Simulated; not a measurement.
Question: CdF2 (fluorite, Fm-3m) is relaxed with the unnamed program at the r²SCAN level (PAW). What lattice parameters of the conventional cell result?

Answer: a = 5.392 Å.

Question: Is it a metal or does it have a gap at this level?

Answer: A gap of 3.78 eV, indirect.

Measured, for comparison: gap (eV) 7.80 [indirect W–Γ; temperature not stated; as given in Giancarlo Cappellini, Jürgen Furthmüller, Emiliano Cadelano et al., Physical Review B (2013), arXiv:1302.2571] against 3.78 (3.78 with spin–orbit coupling); HSE06 5.19. The calculation is for a static lattice.

The cell was relaxed with r²SCAN under the symmetry of its start. Scalar-relativistic: spin–orbit coupling is off unless named, which matters more the heavier the elements.

Potentials: the earlier of the program's two PAW sets. The files were generated under PBE; for other functionals the program regenerates the frozen cores, and for LDA and PBEsol the local potential too.
